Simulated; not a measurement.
According to the unnamed program at the LDA level (PAW), CuI in the zinc blende structure (F-43m) relaxes to a = 5.862 Å. I has 4 nearest neighbours from 2.54 Å (tetrahedral); Cu has 4 nearest neighbours from 2.54 Å (tetrahedral). Against the elements it lies at -109 meV/atom, with no fitted shifts.

It is gapped at this level: 1.22 eV (direct). The valence maximum lies at Γ and the conduction minimum at Γ. Electrons at the band edge weigh 0.14 mₑ (isotropic).

The bulk modulus is 56.7 GPa. The relaxed-ion elastic constants in GPa are C11 = 71.1, C12 = 49.5, C44 = 26.8. The elastic constants imply a Debye temperature near 197 K. Perturbation theory gives ε∞ = 6.83. Letting the ions move raises it to ε0 = 7.71. Born charges are I -0.96, Cu +0.96 e. The phonon dispersion is stable (no imaginary branch). Without the LO–TO term the highest mode at Γ lies at 156 cm⁻¹.

Measured, for comparison: gap (eV) 3.12 [temperature not stated; as given in arXiv:2211.14644] against 1.22 (no spin–orbit coupling); a (Å) 6.053 [temperature not stated; as given in arXiv:2305.18931] against 5.862; B₀ (GPa) 36.6 [temperature not stated; as given in Abhijith M. Gopakumar, M. K. Gupta, R. Mittal et al., Physical Chemistry Chemical Physics (2017), arXiv:1612.07068] against 56.7. The calculation is for a static lattice.

The LDA relaxation kept the symmetry of its start. No spin polarisation was allowed. The volume moved by -17 % from the start of the relaxation. The references are the lowest solids computed at this level, not always the standard phases. Scalar-relativistic: spin–orbit coupling is off unless named, which matters more the heavier the elements.

Potentials: the later of the program's two PAW sets.
